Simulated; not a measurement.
With HSE06 (plane waves, PAW), SrO in the rock salt structure (Fm-3m) relaxes to a = 5.153 Å. Sr has 6 nearest neighbours from 2.58 Å (octahedral); O has 6 nearest neighbours from 2.58 Å (octahedral).

The Kohn–Sham gap is 4.79 eV (indirect). The valence maximum lies at Γ and the conduction minimum at X (3 equivalent valleys). Gap from HSE06 with spin–orbit coupling: 4.77 eV (at the special points and the edges found without it).

The bulk modulus is 92.5 GPa. Bader charges are Sr +1.54, O -1.54 e.

Measured, for comparison: a (Å) 5.160 [room temperature; 300 K; as given in Juan A. Santana, Jaron T. Krogel, Paul R. C. Kent et al., The Journal of Chemical Physics (2016), arXiv:1608.06321] against 5.153; B₀ (GPa) 91.0 [room temperature; 300 K; as given in Juan A. Santana, Jaron T. Krogel, Paul R. C. Kent et al., The Journal of Chemical Physics (2016), arXiv:1608.06321] against 92.5. The calculation is for a static lattice.

Symmetry was held in the HSE06 relaxation. The hybrid was solved on a coarse mesh, the path and, where they were found, the r²SCAN edge points; its band edges are the extreme levels among these. Scalar-relativistic: spin–orbit coupling is off unless named, which matters more the heavier the elements.

Potentials: the later of the program's two PAW sets.
